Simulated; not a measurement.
**Question.** Mg2Si (fluorite or antifluorite type, Fm-3m) is relaxed with the unnamed program at the HSE06 level (PAW). What lattice parameters of the conventional cell result?

**Answer.** a = 6.337 Å.

**Question.** Is it a metal or does it have a gap at this level?

**Answer.** A gap of 0.56 eV, indirect.

Measured, for comparison: gap (eV) 0.77 [indirect, Γ–X; temperature not stated; as given in Byungki Ryu, Sungjin Park, Eun-Ae Choi et al., Journal of the Korean Physical Society (2019), arXiv:1905.06140] against 0.56. The calculation is for a static lattice.

The cell was relaxed with HSE06 under the symmetry of its start. The hybrid was solved on a coarse mesh, the path and, where they were found, the r²SCAN edge points; its band edges are the extreme levels among these.

Potentials: the later of the program's two PAW sets.
